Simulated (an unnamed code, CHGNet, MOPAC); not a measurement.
**Rock-salt KCl, zone-centre TO phonon frequency**

Reference value: 142 cm⁻¹ (measured, temperature not stated, not corrected to a static lattice, sources range from 142 to 151; as tabulated in Stupka (2014), arXiv:1601.08107).

```tsv
level (code)	value (cm⁻¹)	cell (Å³/atom)
PM7 semi-empirical Hartree-Fock (MOPAC) (MOPAC)	212	30.23
CHGNet-r²SCAN (CHGNet)	125	30.88
LDA (unnamed code)	___	28.04
PBE (unnamed code)	125	32.48
r²SCAN (unnamed code)	145	31.15
```

### Question
Some entries are withheld; supply them.

### Answer

- LDA (unnamed code), value (cm⁻¹): 161

Differences against the reference: PM7 semi-empirical Hartree-Fock (MOPAC) +49 %, CHGNet-r²SCAN -12.0 %, LDA +13.4 %, PBE -12.0 %, r²SCAN +2.1 %.

Nearest, and too close to rank with a margin of 6.3 % (twice that across the reference) picked here for doubts on the reference and the settings, and for temperature and zero-point motion: r²SCAN (+2.1 %), CHGNet-r²SCAN (-12.0 %), PBE (-12.0 %). LDA (+13.4 %) is too close to the last two to be ranked against them. PM7 semi-empirical Hartree-Fock (MOPAC) (+49 %) lies farthest from it. Of these only r²SCAN lands within 10 %.

The reference has no zero-point or thermal correction, while the calculations are for a static lattice, so the differences are not the levels' errors alone.  PM7 semi-empirical Hartree-Fock (MOPAC): the method was fitted mainly to molecules. PM7 semi-empirical Hartree-Fock (MOPAC): the run uses a supercell at the zone centre in place of a k mesh. Each level is taken at its own relaxed cell. Cutoffs differ between the levels. The unnamed code's density-functional and Hartree–Fock values are scalar-relativistic unless marked +SOC, with PAW data made under PBE.

Machine-learned potentials (CHGNet-r²SCAN) are trained on DFT data, which may include these solids.

Differences are worked out from the printed values.
